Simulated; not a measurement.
# NH₃ (singlet): correlated methods under varied settings at distance N1–H4 = 2.233 Å

Aim: run NH₃ (singlet) at one geometry under a spread of methods and options, and see what each costs and gives.

Program: an electronic-structure code, Gaussian basis. Level of theory: the settings change from run to run. These are calculated values, not measurements.

15 further runs of the same task are left out: 2 for a known fault of the program, 10 that didn't finish, 3 set aside as unsound or not needed.

## (1) What is computed

The geometry derives from a PBE0/def2-TZVP stationary point (not a proven minimum). One bond is set to the value named and the two fragments are kept rigid.

4 atoms, charge 0, spin multiplicity 1.

Atoms are counted from 1 here; the program's logs count them from 0.

Bond lengths: N1–H2 1.012 Å, N1–H3 1.012 Å. Angles: H2–N1–H3 107.1°.

## (2) CCSD(T) on RHF/6-31G

in.yaml reads:

```yaml
crystal:
  periodic: [false, false, false]
  atoms:
    - {symbol: N, position_ang: [0.033244, 0.058442, -0.093365]}
    - {symbol: H, position_ang: [0.971431, 0.071466, 0.287047]}
    - {symbol: H, position_ang: [-0.449702, 0.866723, 0.278819]}
    - {symbol: H, position_ang: [-0.983700, -1.750313, 0.731571]}
basis:
  gaussian: {orbitals: 6-31G}
magnetization: {spin_polarized: false}
correlation: {method: ccsd_t, electrons: valence, diis_vectors: 4}
scf: {lower_state_search: off}
```

On the command line:

```
$ dft run in.yaml --threads 1 --pin off --events-out ev --progress --plain --max-ram 2393MiB
```

Standard output (excerpt; [...] marks lines left out):

```text
Functional definition: HF
  name "HF"
  cite "Fock, Z. Phys. 61, 126 (1930) doi:10.1007/BF01340294"
  parent pbe
[...]
228 factors; integrals over basis functions are off by at most 3.0e-4 eV
[...]
mean field -1521.94480368 eV, -55.9304399240 hartree, gradient 4.5e-6 eV, S^2 0.000000; 0 other end points of the search recorded, 0 dependent functions left out
1 core orbitals not correlated: weight in the atoms' cores, before any rotation towards them, 1.000 or more for the frozen orbitals, at most 0.000 for the correlated occupied ones
reference -1521.94480368 eV, -55.9304399240 hartree; 4, 4 occupied and 10, 10 virtual orbitals, 228 factors
second order -4.38528372 eV of doubles, -0.00000000 eV of singles
cycle   1  -4.45577875 eV  change   -7.1e-1 eV  update   1.2e-1
[...]
cycle  17  -5.60876893 eV  change    8.3e-7 eV  update   8.4e-7
perturbative correction -0.26181530 eV, -0.0096215346 hartree
WARN: these amplitudes may be one of several solutions (largest doubles amplitude 0.51, level shift 3.76 eV)
Total energy: -1527.81538790 eV, -56.1461799150 hartree
Checks for a lower state left out: stability, starts, cluster_reference, orbital_swaps, neighbouring_geometries, increment
```

It took 0.18 s on 1 thread of Arm Neoverse V2, shared host.

From the report: correlation -5.8706 eV; T1 0.040; largest double amplitude 0.51. The report flags that the cluster equations may have other roots.

## (3) CCSD(T) on RHF/def2-SVP

in.yaml: that of step 2 with these lines changed.

```diff
@@ -8,5 +8,6 @@
 basis:
-  gaussian: {orbitals: 6-31G}
+  gaussian: {orbitals: def2-SVP, fitting: {mean_field: def2-universal-jkfit}}
 magnetization: {spin_polarized: false}
-correlation: {method: ccsd_t, electrons: valence, diis_vectors: 4}
-scf: {lower_state_search: off}
+hamiltonian: {pseudopotentials: {relativity: scalar}}
+correlation: {method: ccsd_t, electrons: outside_noble_gas}
+output: {forces: true}
```

Launched as before.

Standard output (excerpt; [...] marks lines left out):

```text
Functional definition: HF
  name "HF"
  cite "Fock, Z. Phys. 61, 126 (1930) doi:10.1007/BF01340294"
  parent pbe
[...]
131 factors; integrals over basis functions are off by at most 6.0e-1 eV
[...]
mean field -1522.27468607 eV, -55.9425628783 hartree, gradient 2.7e-6 eV, S^2 0.000000; 0 other end points of the search recorded, 0 dependent functions left out; unrestricted orbitals would lower it
unrestricted determinant -1525.04679819 eV, -56.0444361198 hartree, S^2 0.9487
1 core orbitals not correlated: weight in the atoms' cores, before any rotation towards them, 1.000 or more for the frozen orbitals, at most 0.000 for the correlated occupied ones
reference -1522.27468607 eV, -55.9425628783 hartree; 4, 4 occupied and 24, 24 virtual orbitals, 131 factors
second order -6.01601732 eV of doubles, -0.00000000 eV of singles
cycle   1  -6.13410319 eV  change   -8.0e-1 eV  update   1.2e-1
[...]
cycle  16  -7.18970172 eV  change   -9.0e-7 eV  update   2.9e-7
perturbative correction -0.44030433 eV, -0.0161808856 hartree
WARN: these amplitudes may be one of several solutions (largest doubles amplitude 0.47, level shift 3.50 eV)
[...]
Total energy: -1529.90469212 eV, -56.2229604288 hartree
Relativity: scalar
Atom 0 at     0.033244     0.058442    -0.093365 Å, force    -0.755756    -1.366462    -1.538612 eV/Å
Atom 1 at     0.971431     0.071466     0.287047 Å, force     0.628772     0.010843     0.827436 eV/Å
Atom 2 at    -0.449702     0.866723     0.278819 Å, force    -0.326916     0.545640     0.821903 eV/Å
Atom 3 at    -0.983700    -1.750313     0.731571 Å, force     0.453900     0.809978    -0.110727 eV/Å
Dipole moment:     0.156673     0.282530     0.246804 e Å
```

Wall time 0.42 s (1 thread of Arm Neoverse V2, shared host).

From the report: correlation -7.6300 eV; T1 0.041; largest double amplitude 0.47. The report flags that the cluster equations may have other roots.

## (4) FCI/6-31G

in.yaml reads:

```yaml
crystal:
  periodic: [false, false, false]
  atoms:
    - {symbol: N, position_ang: [0.033244, 0.058442, -0.093365]}
    - {symbol: H, position_ang: [0.971431, 0.071466, 0.287047]}
    - {symbol: H, position_ang: [-0.449702, 0.866723, 0.278819]}
    - {symbol: H, position_ang: [-0.983700, -1.750313, 0.731571]}
basis:
  gaussian: {orbitals: 6-31G}
correlation: {method: fci, electrons: outside_noble_gas}
scf: {lower_state_search: light}
output: {forces: true}
```

Same command.

Standard output (excerpt; [...] marks lines left out):

```text
Functional definition: HF
  name "HF"
  cite "Fock, Z. Phys. 61, 126 (1930) doi:10.1007/BF01340294"
  parent pbe
[...]
343 factors; integrals over basis functions are off by at most 2.3e-8 eV
[...]
mean field -1521.94476819 eV, -55.9304386196 hartree, gradient 4.5e-6 eV, S^2 0.000000; 0 other end points of the search recorded, 0 dependent functions left out; unrestricted orbitals would lower it
[...]
unrestricted determinant -1524.70936527 eV, -56.0320356887 hartree, S^2 0.9464
1 core orbitals not correlated: weight in the atoms' cores, before any rotation towards them, 1.000 or more for the frozen orbitals, at most 0.000 for the correlated occupied ones
reference -1521.94476819 eV, -55.9304386196 hartree; 4, 4 occupied and 10, 10 virtual orbitals, 343 factors
state -1527.78669470 eV, -56.1451254592 hartree
[...]
Total energy: -1527.78669470 eV, -56.1451254592 hartree
Atom 0 at     0.033244     0.058442    -0.093365 Å, force    -0.699547    -1.262684    -1.216430 eV/Å
Atom 1 at     0.971431     0.071466     0.287047 Å, force     0.997596    -0.378250     0.707634 eV/Å
Atom 2 at    -0.449702     0.866723     0.278819 Å, force    -0.850377     0.655864     0.696934 eV/Å
Atom 3 at    -0.983700    -1.750313     0.731571 Å, force     0.552329     0.985070    -0.188138 eV/Å
Dipole moment:     0.160536     0.290406     0.340748 e Å
```

Wall time 2.3 s (1 thread of Arm Neoverse V2, shared host).

From the report: 501,761 determinants, symmetry A'.

## (5) CCSD(T)/6-31G

in.yaml: that of step 4 with these lines changed.

```diff
@@ -9,4 +9,6 @@
   gaussian: {orbitals: 6-31G}
-correlation: {method: fci, electrons: outside_noble_gas}
-scf: {lower_state_search: light}
+magnetization: {spin_polarized: false}
+hamiltonian: {xc: {name: r2SCAN}}
+correlation: {method: ccsd_t, electrons: valence}
+scf: {omitted_lower_state_checks: [cluster_reference]}
 output: {forces: true}
```

Same command.

Standard output (excerpt; [...] marks lines left out):

```text
Functional definition: r2SCAN
  name "r2SCAN"
  cite "Furness, Kaplan, Ning, Perdew & Sun, J. Phys. Chem. Lett. 11, 8208 (2020) doi:10.1021/acs.jpclett.0c02405"
  cite "Furness, Kaplan, Ning, Perdew & Sun, J. Phys. Chem. Lett. 11, 9248 (2020) doi:10.1021/acs.jpclett.0c03077"
  parent r2scan
[...]
228 factors; integrals over basis functions are off by at most 3.0e-4 eV
[...]
mean field -1532.05736401 eV, -56.3020696617 hartree, gradient 2.1e-6 eV, S^2 0.000000; 2 other end points of the search recorded, 0 dependent functions left out; unrestricted orbitals would lower it
1 core orbitals not correlated: weight in the atoms' cores, before any rotation towards them, 1.000 or more for the frozen orbitals, at most 0.000 for the correlated occupied ones
reference -1521.70915110 eV, -55.9217798513 hartree; 4, 4 occupied and 10, 10 virtual orbitals, 228 factors
second order -4.79131300 eV of doubles, -0.18282137 eV of singles
cycle   1  -4.71609865 eV  change   -6.6e-1 eV  update   1.1e-1
[...]
cycle  16  -5.82860969 eV  change    1.4e-6 eV  update   3.9e-7
perturbative correction -0.25252055 eV, -0.0092799592 hartree
WARN: these amplitudes may be one of several solutions (largest doubles amplitude 0.51, level shift 4.79 eV)
[...]
Total energy: -1527.79028134 eV, -56.1452572659 hartree
Atom 0 at     0.033244     0.058442    -0.093365 Å, force    -0.662132    -1.196342    -1.266676 eV/Å
Atom 1 at     0.971431     0.071466     0.287047 Å, force     1.032081    -0.354906     0.709308 eV/Å
Atom 2 at    -0.449702     0.866723     0.278819 Å, force    -0.848532     0.697474     0.698420 eV/Å
Atom 3 at    -0.983700    -1.750313     0.731571 Å, force     0.478584     0.853774    -0.141053 eV/Å
Dipole moment:     0.167496     0.302779     0.334514 e Å
Checks for a lower state left out: cluster_reference
```

Wall time 1.3 s (1 thread of Arm Neoverse V2, shared host).

From the report: correlation -6.0811 eV; T1 0.017; largest double amplitude 0.51. The orbitals are Kohn-Sham ones, so correlation energy and T1 don't compare with those on Hartree-Fock orbitals. The report flags that the cluster equations may have other roots.

## (6) CCSD on UHF/def2-SVPD

in.yaml reads:

```yaml
crystal:
  periodic: [false, false, false]
  atoms:
    - {symbol: N, position_ang: [0.033244, 0.058442, -0.093365]}
    - {symbol: H, position_ang: [0.971431, 0.071466, 0.287047]}
    - {symbol: H, position_ang: [-0.449702, 0.866723, 0.278819]}
    - {symbol: H, position_ang: [-0.983700, -1.750313, 0.731571]}
basis:
  gaussian: {orbitals: def2-SVPD}
magnetization: {spin_polarized: true, initial_magnetization: 0}
correlation: {method: ccsd, electrons: outside_noble_gas, diis_vectors: 12}
scf: {lower_state_search: off}
output: {forces: true}
```

Same command.

Standard output (excerpt; [...] marks lines left out):

```text
Functional definition: HF
  name "HF"
  cite "Fock, Z. Phys. 61, 126 (1930) doi:10.1007/BF01340294"
  parent pbe
[...]
431 factors; integrals over basis functions are off by at most 9.6e-4 eV
[...]
mean field -1524.48241995 eV, -56.0236956018 hartree, gradient 1.1e-6 eV, S^2 0.948174; 1 other end points of the search recorded, 0 dependent functions left out
1 core orbitals not correlated: weight in the atoms' cores, before any rotation towards them, 1.000 or more for the frozen orbitals, at most 0.000 for the correlated occupied ones
reference -1524.48241995 eV, -56.0236956018 hartree; 4, 4 occupied and 39, 39 virtual orbitals, 431 factors
second order -4.25206570 eV of doubles, -0.00000000 eV of singles
cycle   1  -4.62261825 eV  change   -3.7e-1 eV  update   4.8e-2
[...]
cycle  20  -4.86502921 eV  change    6.3e-7 eV  update   7.2e-7
[...]
Total energy: -1529.34744916 eV, -56.2024821277 hartree
Atom 0 at     0.033244     0.058442    -0.093365 Å, force    -0.637445    -1.150250    -1.075665 eV/Å
Atom 1 at     0.971431     0.071466     0.287047 Å, force     0.546148    -0.047366     0.614567 eV/Å
Atom 2 at    -0.449702     0.866723     0.278819 Å, force    -0.331436     0.443724     0.609486 eV/Å
Atom 3 at    -0.983700    -1.750313     0.731571 Å, force     0.422733     0.753892    -0.148389 eV/Å
Dipole moment:     0.123805     0.223533     0.221542 e Å
Checks for a lower state left out: starts, cluster_reference, orbital_swaps, neighbouring_geometries, increment
```

Wall time 2.6 s (1 thread of Arm Neoverse V2, shared host).

From the report: ⟨S²⟩ of the determinant 0.948 (pure singlet: 0.00); correlation -4.8650 eV; T1 0.036; largest double amplitude 0.11. The determinant is far from a pure spin state, so its energy mixes those of several spin states (harmless only where they are near-degenerate, as at dissociation).

## (7) NEVPT2(2,2)/def2-SVP

in.yaml reads:

```yaml
crystal:
  periodic: [false, false, false]
  atoms:
    - {symbol: N, position_ang: [0.033244, 0.058442, -0.093365]}
    - {symbol: H, position_ang: [0.971431, 0.071466, 0.287047]}
    - {symbol: H, position_ang: [-0.449702, 0.866723, 0.278819]}
    - {symbol: H, position_ang: [-0.983700, -1.750313, 0.731571]}
basis:
  gaussian: {orbitals: def2-SVP}
correlation: {method: sc_nevpt2, electrons: outside_noble_gas, active_space: {window: {electrons: 2, orbitals: 2}}}
accuracy: high
```

The command is unchanged.

Standard output:

```text
Functional definition: HF
  name "HF"
  cite "Fock, Z. Phys. 61, 126 (1930) doi:10.1007/BF01340294"
  parent pbe
  exchange = exact_x
  correlation = 0
590 factors; integrals over basis functions are off by at most 3.5e-9 eV
mean field evaluation 1: about -1516.6623 eV, gradient 3.6e1 eV
mean field evaluation 2: about -1516.6620 eV, gradient 3.6e1 eV
mean field evaluation 4: about -1521.4208 eV, gradient 4.9e0 eV
mean field evaluation 8: about -1521.5315 eV, gradient 2.5e-1 eV
mean field -1521.53188870 eV, -55.9152655783 hartree, gradient 2.0e-8 eV, S^2 0.000000; 0 other end points of the search recorded, 0 dependent functions left out; unrestricted orbitals would lower it
reference -1521.53188870 eV, -55.9152655783 hartree; 5, 5 occupied and 24, 24 virtual orbitals, 590 factors
state -1524.47361443 eV, -56.0233720052 hartree
state -1524.47361443 eV, -56.0233720052 hartree; corrected -1528.56723403 eV, -56.1738097503 hartree
Total energy: -1528.56723403 eV, -56.1738097503 hartree
```

Run time: 0.24 s. Hardware: 1 thread of Arm Neoverse V2, shared host.

From the report: 4 determinants; active occupations 1.48, 0.52.

## (8) CCSDT(Q) on UHF/6-31G

in.yaml: that of step 7 with these lines changed.

```diff
@@ -8,4 +8,5 @@
 basis:
-  gaussian: {orbitals: def2-SVP}
-correlation: {method: sc_nevpt2, electrons: outside_noble_gas, active_space: {window: {electrons: 2, orbitals: 2}}}
+  gaussian: {orbitals: 6-31G}
+magnetization: {spin_polarized: true, initial_magnetization: 0}
+correlation: {method: ccsdt_q, electrons: outside_noble_gas}
 accuracy: high
```

Launched as before.

Standard output (excerpt; [...] marks lines left out):

```text
Functional definition: HF
  name "HF"
  cite "Fock, Z. Phys. 61, 126 (1930) doi:10.1007/BF01340294"
  parent pbe
[...]
348 factors; integrals over basis functions are off by at most 1.1e-8 eV
[...]
mean field -1524.70936529 eV, -56.0320356893 hartree, gradient 3.0e-8 eV, S^2 0.946393; 10 other end points of the search recorded, 0 dependent functions left out
determinant -1524.70936529 eV, -56.0320356893 hartree, with singles and doubles -1527.51053514 eV, -56.1349767827 hartree
determinant -1522.80373669 eV, -55.9620051299 hartree, with singles and doubles -1525.56228596 eV, -56.0633799458 hartree
determinant -1521.94476820 eV, -55.9304386202 hartree, with singles and doubles -1527.48221244 eV, -56.1339359425 hartree
determinant -1524.70936529 eV, -56.0320356893 hartree, with singles and doubles -1527.59449238 eV, -56.1380621541 hartree
determinant -1521.94476820 eV, -55.9304386202 hartree, with singles and doubles -1527.55355346 eV, -56.1365576766 hartree
1 core orbitals not correlated: weight in the atoms' cores, before any rotation towards them, 1.000 or more for the frozen orbitals, at most 0.000 for the correlated occupied ones
reference -1524.70936529 eV, -56.0320356893 hartree; 4, 4 occupied and 10, 10 virtual orbitals, 348 factors
second order -2.37341080 eV of doubles, -0.00000000 eV of singles
cycle   1  -2.63172515 eV  change   -2.6e-1 eV  update   4.1e-2
[...]
cycle  57  -3.06188677 eV  change   4.7e-10 eV  update  1.1e-10
perturbative correction -0.02119627 eV, -0.0007789486 hartree
WARN: these amplitudes may be one of several solutions (largest doubles amplitude 0.57, level shift 0.00 eV)
Total energy: -1527.79244833 eV, -56.1453369014 hartree
```

Wall time 3 s (1 thread of Arm Neoverse V2, shared host).

From the report: ⟨S²⟩ of the determinant 0.946 (pure singlet: 0.00); correlation -3.0831 eV; T1 0.090; largest double amplitude 0.57. The determinant is far from a pure spin state, so its energy mixes those of several spin states (harmless only where they are near-degenerate, as at dissociation). The report flags that the cluster equations may have other roots.

## (9) BCCD/x2c-TZVPPall

in.yaml: that of step 8 with these lines changed.

```diff
@@ -8,5 +8,6 @@
 basis:
-  gaussian: {orbitals: 6-31G}
-magnetization: {spin_polarized: true, initial_magnetization: 0}
-correlation: {method: ccsdt_q, electrons: outside_noble_gas}
-accuracy: high
+  gaussian: {orbitals: x2c-TZVPPall}
+magnetization: {spin_polarized: false}
+hamiltonian: {xc: {name: B3LYP}}
+correlation: {method: bccd, electrons: outside_noble_gas}
+scf: {lower_state_search: off}
```

Same command.

Standard output (excerpt; [...] marks lines left out):

```text
Functional definition: B3LYP
  name "B3LYP"
  cite "Stephens, Devlin, Chabalowski & Frisch, J. Phys. Chem. 98, 11623 (1994) doi:10.1021/j100096a001"
  cite "Becke, Phys. Rev. A 38, 3098 (1988) doi:10.1103/PhysRevA.38.3098"
  cite "Lee, Yang & Parr, Phys. Rev. B 37, 785 (1988) doi:10.1103/PhysRevB.37.785"
  cite "Vosko, Wilk & Nusair, Can. J. Phys. 58, 1200 (1980) doi:10.1139/p80-159"
[...]
419 factors; integrals over basis functions are off by at most 1.3e-3 eV
[...]
mean field -1535.46795616 eV, -56.4274066113 hartree, gradient 2.4e-6 eV, S^2 0.000000; 0 other end points of the search recorded, 0 dependent functions left out
1 core orbitals not correlated: weight in the atoms' cores, before any rotation towards them, 1.000 or more for the frozen orbitals, at most 0.000 for the correlated occupied ones
reference -1523.98107203 eV, -56.0052714056 hartree; 4, 4 occupied and 68, 68 virtual orbitals, 419 factors
second order -7.84813126 eV of doubles, -0.29276742 eV of singles
cycle   1  -7.62043126 eV  change   -4.4e-1 eV  update   1.1e-1
[...]
cycle  15  -8.51558380 eV  change    1.8e-6 eV  update   8.9e-7
WARN: these amplitudes may be one of several solutions (largest doubles amplitude 0.42, level shift 3.79 eV)
Total energy: -1532.49665583 eV, -56.3182133383 hartree
Relativity: scalar
Checks for a lower state left out: stability, starts, cluster_reference, orbital_swaps, neighbouring_geometries, increment
```

Wall time 1.8 s (1 thread of Arm Neoverse V2, shared host).

From the report: correlation -8.5156 eV; largest double amplitude 0.42. The report flags that the cluster equations may have other roots.

## (10) CCSD/6-31G

in.yaml reads:

```yaml
crystal:
  periodic: [false, false, false]
  atoms:
    - {symbol: N, position_ang: [0.033244, 0.058442, -0.093365]}
    - {symbol: H, position_ang: [0.971431, 0.071466, 0.287047]}
    - {symbol: H, position_ang: [-0.449702, 0.866723, 0.278819]}
    - {symbol: H, position_ang: [-0.983700, -1.750313, 0.731571]}
basis:
  gaussian: {orbitals: 6-31G}
magnetization: {spin_polarized: true, initial_magnetization: 0}
hamiltonian: {xc: {name: r2SCAN}, pseudopotentials: {relativity: scalar}}
correlation: {method: ccsd, electrons: outside_noble_gas, diis_vectors: 1}
```

Same command.

Standard output (excerpt; [...] marks lines left out):

```text
Functional definition: r2SCAN
  name "r2SCAN"
  cite "Furness, Kaplan, Ning, Perdew & Sun, J. Phys. Chem. Lett. 11, 8208 (2020) doi:10.1021/acs.jpclett.0c02405"
  cite "Furness, Kaplan, Ning, Perdew & Sun, J. Phys. Chem. Lett. 11, 9248 (2020) doi:10.1021/acs.jpclett.0c03077"
  parent r2scan
[...]
228 factors; integrals over basis functions are off by at most 3.0e-4 eV
[...]
mean field -1533.53778242 eV, -56.3564740347 hartree, gradient 6.7e-6 eV, S^2 0.776773; 4 other end points of the search recorded, 0 dependent functions left out
1 core orbitals not correlated: weight in the atoms' cores, before any rotation towards them, 1.000 or more for the frozen orbitals, at most 0.000 for the correlated occupied ones
reference -1525.06694664 eV, -56.0451765614 hartree; 4, 4 occupied and 10, 10 virtual orbitals, 228 factors
second order -2.63551639 eV of doubles, -0.20679810 eV of singles
cycle   1  -3.00461024 eV  change   -1.6e-1 eV  update   4.1e-2
[...]
cycle  87  -3.25915556 eV  change   -3.1e-6 eV  update   1.2e-6
Total energy: -1528.32610220 eV, -56.1649483190 hartree
Relativity: scalar
```

It took 2.2 s on 1 thread of Arm Neoverse V2, shared host.

From the report: ⟨S²⟩ of the determinant 0.777 (pure singlet: 0.00); correlation -3.2592 eV; T1 0.028; largest double amplitude 0.23. The determinant is far from a pure spin state, so its energy mixes those of several spin states (harmless only where they are near-degenerate, as at dissociation). The orbitals are Kohn-Sham ones, so correlation energy and T1 don't compare with those on Hartree-Fock orbitals.

## (11) All runs side by side

Where basis and cores are those of an earlier FCI/6-31G run (-1527.7867 eV), and the state is the same kind, the miss against it is given. † marks a result that the program doubts.

| level | correlated | functions | energy (eV) | from FCI (meV) | time |
| --- | --- | --- | --- | --- | --- |
| CCSD(T) on RHF/6-31G † | valence | 15 | -1527.8154 | -28.7 | 0.18 s |
| CCSD(T) on RHF/def2-SVP (relativity set) † | outside noble gas | 29 | -1529.9047 |  | 0.42 s |
| FCI/6-31G | outside noble gas | 15 | -1527.7867 | 0.0 | 2.3 s |
| CCSD(T)/6-31G (on r2SCAN orbitals) † | valence | 15 | -1527.7903 | -3.6 | 1.3 s |
| CCSD on UHF/def2-SVPD | outside noble gas | 44 | -1529.3474 |  | 2.6 s |
| NEVPT2(2,2)/def2-SVP | outside noble gas | 29 | -1528.5672 |  | 0.24 s |
| CCSDT(Q) on UHF/6-31G † | outside noble gas | 15 | -1527.7924 | -5.8 | 3 s |
| BCCD/x2c-TZVPPall (on B3LYP orbitals) † | outside noble gas | 73 | -1532.4967 |  | 1.8 s |
| CCSD/6-31G (on r2SCAN orbitals, relativity set) | outside noble gas | 15 | -1528.3261 |  | 2.2 s |

## (12) Outcome

| quantity | value |
| --- | --- |
| runs | 9 |
| quickest | CCSD(T) on RHF/6-31G †, 0.18 s |
| slowest | CCSDT(Q) on UHF/6-31G †, 3 s |

**Reading.** Total energies in different bases, with other cores or another treatment of relativity can't be set against each other. CCSDT(Q) on UHF/6-31G † took 17 times as long as CCSD(T) on RHF/6-31G †; the jobs differ in more than the method. Cores frozen from Kohn-Sham orbitals shift the total energy.
